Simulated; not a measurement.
# PH4 (doublet): the correlation ladder at scale of all distances = 0.868, 6-31G

Aim: climb from Hartree-Fock through coupled cluster and multireference methods for PH4 (doublet) at one geometry and basis, and see what each rung misses.

Method: 6-31G, core rule «outside noble gas», up to 5 orbitals frozen; program: unnamed code, Gaussian basis.

The runs, in order: UHF; CCSD(T) on ROHF; CCSD(T) on UHF; BCCD(T) on ROHF; CISD; CCSDT(Q) on ROHF; CCSDT(Q) on UHF; CISDTQ; CCSDTQ on ROHF; CCSDTQ on UHF; CASSCF and MRCISD+Q, 3 electrons in 3 orbitals; CASSCF and NEVPT2, 3 electrons in 3 orbitals; CASSCF and MRCISD+Q, 9 electrons in 8 orbitals; CASSCF and NEVPT2, 9 electrons in 8 orbitals; Full CI.

20 further runs of the same task are left out: 3 for a known fault of the program, 13 that didn't finish, 4 set aside as unsound or not needed.

### Step 1. The geometry

The geometry derives from a PBE0/def2-TZVP stationary point (not a proven minimum). All distances are scaled together.

5 atoms, charge 0, spin multiplicity 2.

Atoms are counted from 1 here; the program's logs count them from 0.

Bond lengths: P1–H2 1.319 Å, P1–H3 1.224 Å, P1–H4 1.224 Å, P1–H5 1.319 Å. Angles: H2–P1–H3 92.8°, H2–P1–H4 92.8°, H2–P1–H5 171.2°, H3–P1–H4 99.8°, H3–P1–H5 92.8°, H4–P1–H5 92.8°.

In the tables R marks a restricted open-shell determinant and U an unrestricted one; 'valence' is the active space of 9 electrons in 8 orbitals; 'pair' is the active space of 3 electrons in 3 orbitals; energies count from the table's Hartree-Fock row.

### Step 2. UHF

in.yaml

```yaml
crystal:
  periodic: [false, false, false]
  atoms:
    - {symbol: P, position_ang: [0.039604, 0.000000, 0.000000]}
    - {symbol: H, position_ang: [0.140249, 0.000000, -1.314732]}
    - {symbol: H, position_ang: [-0.748763, 0.935911, 0.000000]}
    - {symbol: H, position_ang: [-0.748763, -0.935911, 0.000000]}
    - {symbol: H, position_ang: [0.140249, 0.000000, 1.314732]}
basis:
  gaussian: {orbitals: 6-31G}
magnetization: {spin_polarized: true, initial_magnetization: 1}
hamiltonian: {xc: hf}
output: {orbitals: {seedname: orbitals}}
```

Run with:

```console
dft run in.yaml --threads 1 --pin off --events-out ev --progress --plain --max-ram 2393MiB
```

The program printed:

```text
Functional definition: HF
  name "HF"
  cite "Fock, Z. Phys. 61, 126 (1930) doi:10.1007/BF01340294"
  parent pbe
  exchange = exact_x
  correlation = 0
268 factors; integrals over basis functions are off by at most 1.7e-4 eV
mean field evaluation 1: about -9327.0398 eV, gradient 7.7e0 eV
mean field evaluation 2: about -9327.0461 eV, gradient 7.7e0 eV
mean field evaluation 4: about -9327.6193 eV, gradient 4.6e-1 eV
mean field evaluation 8: about -9327.6228 eV, gradient 2.4e-5 eV
mean field -9327.62279821 eV, -342.7838153444 hartree, gradient 2.7e-5 eV, S^2 0.762298; 0 other end points of the search recorded, 0 dependent functions left out
reference -9327.62279821 eV, -342.7838153444 hartree; 10, 9 occupied and 11, 12 virtual orbitals, 268 factors
Total energy: -9327.62279821 eV, -342.7838153444 hartree
```

It took 0.12 s on 1 thread of Arm Neoverse V1, shared host.

From the report: ⟨S²⟩ of the determinant 0.762 (pure doublet: 0.75).

### Step 3. CCSD(T) on ROHF

Edit in.yaml of step 2 so:

```diff
@@ -10,4 +10,3 @@
   gaussian: {orbitals: 6-31G}
-magnetization: {spin_polarized: true, initial_magnetization: 1}
-hamiltonian: {xc: hf}
-output: {orbitals: {seedname: orbitals}}
+magnetization: {spin_polarized: false, initial_magnetization: 1}
+correlation: {method: ccsd_t, electrons: outside_noble_gas}
```

Same command.

The program printed, cut to the lines that bear on the results:

```text
Functional definition: HF
  name "HF"
  cite "Fock, Z. Phys. 61, 126 (1930) doi:10.1007/BF01340294"
  parent pbe
[...]
268 factors; integrals over basis functions are off by at most 1.7e-4 eV
[...]
mean field -9327.51545296 eV, -342.7798704793 hartree, gradient 2.2e-6 eV, S^2 0.750000; 0 other end points of the search recorded, 0 dependent functions left out
5 core orbitals not correlated: weight in the atoms' cores, before any rotation towards them, 1.000 or more for the frozen orbitals, at most 0.000 for the correlated occupied ones
reference -9327.51545296 eV, -342.7798704793 hartree; 5, 4 occupied and 11, 12 virtual orbitals, 268 factors
second order -1.74154226 eV of doubles, -0.05877180 eV of singles
cycle   1  -2.20328879 eV  change   -4.0e-1 eV  update   4.5e-2
[...]
cycle   8  -2.36130197 eV  change    9.8e-6 eV  update   5.6e-6
perturbative correction -0.02297191 eV, -0.0008442023 hartree
Total energy: -9329.89972685 eV, -342.8674909286 hartree
```

It took 0.39 s on 1 thread of Arm Neoverse V1, shared host.

From the report: correlation -2.3843 eV; T1 0.014; largest double amplitude 0.06.

### Step 4. CCSD(T) on UHF

Edit in.yaml of step 3 so:

```diff
@@ -10,3 +10,3 @@
   gaussian: {orbitals: 6-31G}
-magnetization: {spin_polarized: false, initial_magnetization: 1}
+magnetization: {spin_polarized: true, initial_magnetization: 1}
 correlation: {method: ccsd_t, electrons: outside_noble_gas}
```

The command is unchanged.

The program printed, cut to the lines that bear on the results:

```text
Functional definition: HF
  name "HF"
  cite "Fock, Z. Phys. 61, 126 (1930) doi:10.1007/BF01340294"
  parent pbe
[...]
268 factors; integrals over basis functions are off by at most 1.7e-4 eV
[...]
mean field -9327.62279821 eV, -342.7838153444 hartree, gradient 2.4e-6 eV, S^2 0.762298; 0 other end points of the search recorded, 0 dependent functions left out
5 core orbitals not correlated: weight in the atoms' cores, before any rotation towards them, 1.000 or more for the frozen orbitals, at most 0.000 for the correlated occupied ones
reference -9327.62279821 eV, -342.7838153444 hartree; 5, 4 occupied and 11, 12 virtual orbitals, 268 factors
second order -1.70018371 eV of doubles, -0.00000000 eV of singles
cycle   1  -2.08974798 eV  change   -3.9e-1 eV  update   4.4e-2
[...]
cycle   8  -2.25483129 eV  change    6.7e-6 eV  update   3.6e-6
perturbative correction -0.02202979 eV, -0.0008095798 hartree
Total energy: -9329.89965929 eV, -342.8674884457 hartree
```

Wall time 0.91 s (1 thread of Arm Neoverse V1, shared host).

From the report: ⟨S²⟩ of the determinant 0.762 (pure doublet: 0.75); correlation -2.2769 eV; T1 0.007; largest double amplitude 0.05.

### Step 5. BCCD(T) on ROHF

Edit in.yaml of step 4 so:

```diff
@@ -10,3 +10,3 @@
   gaussian: {orbitals: 6-31G}
-magnetization: {spin_polarized: true, initial_magnetization: 1}
-correlation: {method: ccsd_t, electrons: outside_noble_gas}
+magnetization: {spin_polarized: false, initial_magnetization: 1}
+correlation: {method: bccd_t, electrons: outside_noble_gas}
```

The command is unchanged.

The program printed, cut to the lines that bear on the results:

```text
Functional definition: HF
  name "HF"
  cite "Fock, Z. Phys. 61, 126 (1930) doi:10.1007/BF01340294"
  parent pbe
[...]
268 factors; integrals over basis functions are off by at most 1.7e-4 eV
[...]
mean field -9327.51545296 eV, -342.7798704793 hartree, gradient 2.2e-6 eV, S^2 0.750000; 0 other end points of the search recorded, 0 dependent functions left out
5 core orbitals not correlated: weight in the atoms' cores, before any rotation towards them, 1.000 or more for the frozen orbitals, at most 0.000 for the correlated occupied ones
reference -9327.51545296 eV, -342.7798704793 hartree; 5, 4 occupied and 11, 12 virtual orbitals, 268 factors
second order -1.74154226 eV of doubles, -0.05877180 eV of singles
cycle   1  -2.21056754 eV  change   -4.1e-1 eV  update   4.5e-2
[...]
cycle   9  -2.36162752 eV  change   -2.3e-6 eV  update   1.7e-6
perturbative correction -0.02256375 eV, -0.0008292025 hartree
Total energy: -9329.89964423 eV, -342.8674878924 hartree
```

It took 0.48 s on 1 thread of Arm Neoverse V1, shared host.

From the report: correlation -2.3842 eV; largest double amplitude 0.05.

### Step 6. CISD

Edit in.yaml of step 5 so:

```diff
@@ -11,2 +11,2 @@
 magnetization: {spin_polarized: false, initial_magnetization: 1}
-correlation: {method: bccd_t, electrons: outside_noble_gas}
+correlation: {active_space: {ras: {orbitals: [4, 1, 11], electrons: 9, max_holes: 2, max_particles: 2}, fixed_orbitals: true}}
```

Launched as before.

The program printed:

```text
Functional definition: HF
  name "HF"
  cite "Fock, Z. Phys. 61, 126 (1930) doi:10.1007/BF01340294"
  parent pbe
  exchange = exact_x
  correlation = 0
268 factors; integrals over basis functions are off by at most 1.7e-4 eV
mean field evaluation 1: about -9327.0453 eV, gradient 9.8e0 eV
mean field evaluation 2: about -9327.0515 eV, gradient 9.8e0 eV
mean field evaluation 4: about -9327.5147 eV, gradient 2.8e-1 eV
mean field evaluation 8: about -9327.5155 eV, gradient 9.4e-7 eV
mean field -9327.51545296 eV, -342.7798704793 hartree, gradient 2.2e-6 eV, S^2 0.750000; 0 other end points of the search recorded, 0 dependent functions left out
reference -9327.51545296 eV, -342.7798704793 hartree; 10, 9 occupied and 11, 12 virtual orbitals, 268 factors
state -9329.80343512 eV, -342.8639522729 hartree
Total energy: -9329.80343512 eV, -342.8639522729 hartree
```

Run time: 0.54 s. Hardware: 1 thread of Arm Neoverse V1, shared host.

From the report: 1,454 determinants.

### Step 7. CCSDT(Q) on ROHF

Edit in.yaml of step 6 so:

```diff
@@ -11,2 +11,2 @@
 magnetization: {spin_polarized: false, initial_magnetization: 1}
-correlation: {active_space: {ras: {orbitals: [4, 1, 11], electrons: 9, max_holes: 2, max_particles: 2}, fixed_orbitals: true}}
+correlation: {method: ccsdt_q, electrons: outside_noble_gas}
```

Launched as before.

The program printed, cut to the lines that bear on the results:

```text
Functional definition: HF
  name "HF"
  cite "Fock, Z. Phys. 61, 126 (1930) doi:10.1007/BF01340294"
  parent pbe
[...]
453 factors; integrals over basis functions are off by at most 3.5e-8 eV
[...]
mean field -9327.51558178 eV, -342.7798752131 hartree, gradient 2.2e-6 eV, S^2 0.750000; 0 other end points of the search recorded, 0 dependent functions left out
5 core orbitals not correlated: weight in the atoms' cores, before any rotation towards them, 1.000 or more for the frozen orbitals, at most 0.000 for the correlated occupied ones
reference -9327.51558178 eV, -342.7798752131 hartree; 5, 4 occupied and 11, 12 virtual orbitals, 453 factors
second order -1.74156662 eV of doubles, -0.05877311 eV of singles
cycle   1  -2.20330302 eV  change   -4.0e-1 eV  update   4.6e-2
[...]
cycle  10  -2.39099450 eV  change   -1.0e-6 eV  update   9.7e-7
perturbative correction -0.00062784 eV, -0.0000230725 hartree
Total energy: -9329.90720411 eV, -342.8677657129 hartree
```

Wall time 3.1 s (1 thread of Arm Neoverse V1, shared host).

From the report: correlation -2.3916 eV; T1 0.014; largest double amplitude 0.06.

### Step 8. CCSDT(Q) on UHF

Edit in.yaml of step 7 so:

```diff
@@ -10,3 +10,3 @@
   gaussian: {orbitals: 6-31G}
-magnetization: {spin_polarized: false, initial_magnetization: 1}
+magnetization: {spin_polarized: true, initial_magnetization: 1}
 correlation: {method: ccsdt_q, electrons: outside_noble_gas}
```

The command is unchanged.

The program printed, cut to the lines that bear on the results:

```text
Functional definition: HF
  name "HF"
  cite "Fock, Z. Phys. 61, 126 (1930) doi:10.1007/BF01340294"
  parent pbe
[...]
453 factors; integrals over basis functions are off by at most 3.5e-8 eV
[...]
mean field -9327.62292955 eV, -342.7838201712 hartree, gradient 2.4e-6 eV, S^2 0.762298; 0 other end points of the search recorded, 0 dependent functions left out
5 core orbitals not correlated: weight in the atoms' cores, before any rotation towards them, 1.000 or more for the frozen orbitals, at most 0.000 for the correlated occupied ones
reference -9327.62292955 eV, -342.7838201712 hartree; 5, 4 occupied and 11, 12 virtual orbitals, 453 factors
second order -1.70020619 eV of doubles, -0.00000000 eV of singles
cycle   1  -2.08975923 eV  change   -3.9e-1 eV  update   4.6e-2
[...]
cycle  11  -2.28369237 eV  change   -1.2e-7 eV  update   4.3e-7
perturbative correction -0.00061136 eV, -0.0000224671 hartree
Total energy: -9329.90723329 eV, -342.8677667850 hartree
```

Run time: 2.7 s. Hardware: 1 thread of Arm Neoverse V1, shared host.

From the report: ⟨S²⟩ of the determinant 0.762 (pure doublet: 0.75); correlation -2.2843 eV; T1 0.006; largest double amplitude 0.05.

### Step 9. CISDTQ

Edit in.yaml of step 8 so:

```diff
@@ -10,3 +10,3 @@
   gaussian: {orbitals: 6-31G}
-magnetization: {spin_polarized: true, initial_magnetization: 1}
-correlation: {method: ccsdt_q, electrons: outside_noble_gas}
+magnetization: {spin_polarized: false, initial_magnetization: 1}
+correlation: {active_space: {ras: {orbitals: [4, 1, 11], electrons: 9, max_holes: 4, max_particles: 4}, fixed_orbitals: true}}
```

The command is unchanged.

The program printed:

```text
Functional definition: HF
  name "HF"
  cite "Fock, Z. Phys. 61, 126 (1930) doi:10.1007/BF01340294"
  parent pbe
  exchange = exact_x
  correlation = 0
268 factors; integrals over basis functions are off by at most 1.7e-4 eV
mean field evaluation 1: about -9327.0453 eV, gradient 9.8e0 eV
mean field evaluation 2: about -9327.0515 eV, gradient 9.8e0 eV
mean field evaluation 4: about -9327.5147 eV, gradient 2.8e-1 eV
mean field evaluation 8: about -9327.5155 eV, gradient 9.4e-7 eV
mean field -9327.51545296 eV, -342.7798704793 hartree, gradient 2.2e-6 eV, S^2 0.750000; 0 other end points of the search recorded, 0 dependent functions left out
reference -9327.51545296 eV, -342.7798704793 hartree; 10, 9 occupied and 11, 12 virtual orbitals, 268 factors
state -9329.90543758 eV, -342.8677007939 hartree
Total energy: -9329.90543758 eV, -342.8677007939 hartree
```

It took 2.3 s on 1 thread of Arm Neoverse V1, shared host.

From the report: 130,958 determinants.

### Step 10. CCSDTQ on ROHF

Edit in.yaml of step 9 so:

```diff
@@ -11,2 +11,2 @@
 magnetization: {spin_polarized: false, initial_magnetization: 1}
-correlation: {active_space: {ras: {orbitals: [4, 1, 11], electrons: 9, max_holes: 4, max_particles: 4}, fixed_orbitals: true}}
+correlation: {method: ccsdtq, electrons: outside_noble_gas}
```

Same command.

The program printed, cut to the lines that bear on the results:

```text
Functional definition: HF
  name "HF"
  cite "Fock, Z. Phys. 61, 126 (1930) doi:10.1007/BF01340294"
  parent pbe
[...]
453 factors; integrals over basis functions are off by at most 3.5e-8 eV
[...]
mean field -9327.51558178 eV, -342.7798752131 hartree, gradient 2.2e-6 eV, S^2 0.750000; 0 other end points of the search recorded, 0 dependent functions left out
5 core orbitals not correlated: weight in the atoms' cores, before any rotation towards them, 1.000 or more for the frozen orbitals, at most 0.000 for the correlated occupied ones
reference -9327.51558178 eV, -342.7798752131 hartree; 5, 4 occupied and 11, 12 virtual orbitals, 453 factors
second order -1.74156662 eV of doubles, -0.05877311 eV of singles
cycle   1  -2.20330302 eV  change   -4.0e-1 eV  update   4.6e-2
[...]
cycle  11  -2.39174628 eV  change   -4.1e-8 eV  update   3.9e-7
Total energy: -9329.90732805 eV, -342.8677702676 hartree
```

Wall time 22 s (1 thread of Arm Neoverse V1, shared host); peak memory 0.29 GiB.

From the report: correlation -2.3917 eV; T1 0.014; largest double amplitude 0.06.

### Step 11. CCSDTQ on UHF

Edit in.yaml of step 10 so:

```diff
@@ -10,3 +10,3 @@
   gaussian: {orbitals: 6-31G}
-magnetization: {spin_polarized: false, initial_magnetization: 1}
+magnetization: {spin_polarized: true, initial_magnetization: 1}
 correlation: {method: ccsdtq, electrons: outside_noble_gas}
```

The command is unchanged.

The program printed, cut to the lines that bear on the results:

```text
Functional definition: HF
  name "HF"
  cite "Fock, Z. Phys. 61, 126 (1930) doi:10.1007/BF01340294"
  parent pbe
[...]
453 factors; integrals over basis functions are off by at most 3.5e-8 eV
[...]
mean field -9327.62292955 eV, -342.7838201712 hartree, gradient 2.4e-6 eV, S^2 0.762298; 0 other end points of the search recorded, 0 dependent functions left out
5 core orbitals not correlated: weight in the atoms' cores, before any rotation towards them, 1.000 or more for the frozen orbitals, at most 0.000 for the correlated occupied ones
reference -9327.62292955 eV, -342.7838201712 hartree; 5, 4 occupied and 11, 12 virtual orbitals, 453 factors
second order -1.70020619 eV of doubles, -0.00000000 eV of singles
cycle   1  -2.08975923 eV  change   -3.9e-1 eV  update   4.6e-2
[...]
cycle  11  -2.28443195 eV  change    2.6e-8 eV  update   4.8e-7
Total energy: -9329.90736150 eV, -342.8677714969 hartree
```

Run time: 22 s. Hardware: 1 thread of Arm Neoverse V1, shared host; peak memory 0.29 GiB.

From the report: ⟨S²⟩ of the determinant 0.762 (pure doublet: 0.75); correlation -2.2844 eV; T1 0.006; largest double amplitude 0.05.

### Step 12. CASSCF and MRCISD+Q, 3 electrons in 3 orbitals

Edit in.yaml of step 11 so:

```diff
@@ -10,3 +10,3 @@
   gaussian: {orbitals: 6-31G}
-magnetization: {spin_polarized: true, initial_magnetization: 1}
-correlation: {method: ccsdtq, electrons: outside_noble_gas}
+magnetization: {spin_polarized: false, initial_magnetization: 1}
+correlation: {method: fic_mrcisd_q, electrons: outside_noble_gas, active_space: {window: {electrons: 3, orbitals: 3}}}
```

The command is unchanged.

The program printed, cut to the lines that bear on the results:

```text
Functional definition: HF
  name "HF"
  cite "Fock, Z. Phys. 61, 126 (1930) doi:10.1007/BF01340294"
  parent pbe
[...]
268 factors; integrals over basis functions are off by at most 1.7e-4 eV
[...]
mean field -9327.51545296 eV, -342.7798704793 hartree, gradient 2.2e-6 eV, S^2 0.750000; 0 other end points of the search recorded, 0 dependent functions left out
reference -9327.51545296 eV, -342.7798704793 hartree; 10, 9 occupied and 11, 12 virtual orbitals, 268 factors
state -9327.88466351 eV, -342.7934387168 hartree
contracted CI cycle   1: correlation 0.00000000 eV, 0.0000000000 hartree, residual 1.03e1 eV
contracted CI cycle   2: correlation -1.88549453 eV, -0.0692906461 hartree, residual 1.66e0 eV
contracted CI cycle   3: correlation -1.93972018 eV, -0.0712834018 hartree, residual 4.49e-1 eV
contracted CI cycle   4: correlation -1.94359713 eV, -0.0714258772 hartree, residual 1.28e-1 eV
[...]
contracted CI cycle   3: correlation -1.93884216 eV, -0.0712511351 hartree, residual 5.11e-1 eV
contracted CI cycle   4: correlation -1.94405915 eV, -0.0714428562 hartree, residual 1.66e-1 eV
contracted CI cycle   5: correlation -1.94459512 eV, -0.0714625526 hartree, residual 6.01e-2 eV
contracted CI cycle   6: correlation -1.94466781 eV, -0.0714652238 hartree, residual 1.98e-2 eV
contracted CI cycle   7: correlation -1.94467616 eV, -0.0714655309 hartree, residual 6.31e-3 eV
contracted CI cycle   8: correlation -1.94467700 eV, -0.0714655615 hartree, residual 2.14e-3 eV
contracted CI cycle   9: correlation -1.94467709 eV, -0.0714655648 hartree, residual 7.85e-4 eV
state -9327.88142787 eV, -342.7933198090 hartree; corrected -9329.90961314 eV, -342.8678542429 hartree
state -9327.88142787 eV, -342.7933198090 hartree; corrected -9329.90961314 eV, -342.8678542429 hartree
WARN: the results are in doubt because another end's mean lies 0.003 eV lower, and its corrected mean 0.000 eV higher
Total energy: -9329.90961314 eV, -342.8678542429 hartree
In doubt: another end's mean lies 0.003 eV lower, and its corrected mean 0.000 eV higher
```

It took 0.54 s on 1 thread of Arm Neoverse V1, shared host.

From the report: 9 determinants; active occupations 1.99, 1.00, 0.01. Mind the lines of doubt at the end of the log.

### Step 13. CASSCF and NEVPT2, 3 electrons in 3 orbitals

Edit in.yaml of step 12 so:

```diff
@@ -11,2 +11,2 @@
 magnetization: {spin_polarized: false, initial_magnetization: 1}
-correlation: {method: fic_mrcisd_q, electrons: outside_noble_gas, active_space: {window: {electrons: 3, orbitals: 3}}}
+correlation: {method: sc_nevpt2, electrons: outside_noble_gas, active_space: {window: {electrons: 3, orbitals: 3}}}
```

The command is unchanged.

The program printed, cut to the lines that bear on the results:

```text
Functional definition: HF
  name "HF"
  cite "Fock, Z. Phys. 61, 126 (1930) doi:10.1007/BF01340294"
  parent pbe
[...]
268 factors; integrals over basis functions are off by at most 1.7e-4 eV
[...]
mean field -9327.51545296 eV, -342.7798704793 hartree, gradient 2.2e-6 eV, S^2 0.750000; 0 other end points of the search recorded, 0 dependent functions left out
reference -9327.51545296 eV, -342.7798704793 hartree; 10, 9 occupied and 11, 12 virtual orbitals, 268 factors
state -9327.88466351 eV, -342.7934387168 hartree
state -9327.88466351 eV, -342.7934387168 hartree; corrected -9329.39882152 eV, -342.8490829971 hartree
state -9327.88142787 eV, -342.7933198090 hartree
state -9327.88142787 eV, -342.7933198090 hartree; corrected -9329.39155737 eV, -342.8488160446 hartree
state -9327.88466351 eV, -342.7934387168 hartree; corrected -9329.39882152 eV, -342.8490829971 hartree
Total energy: -9329.39882152 eV, -342.8490829971 hartree
```

Run time: 0.39 s. Hardware: 1 thread of Arm Neoverse V1, shared host.

From the report: 9 determinants; active occupations 1.99, 1.00, 0.01.

[end of part 1 of 2]
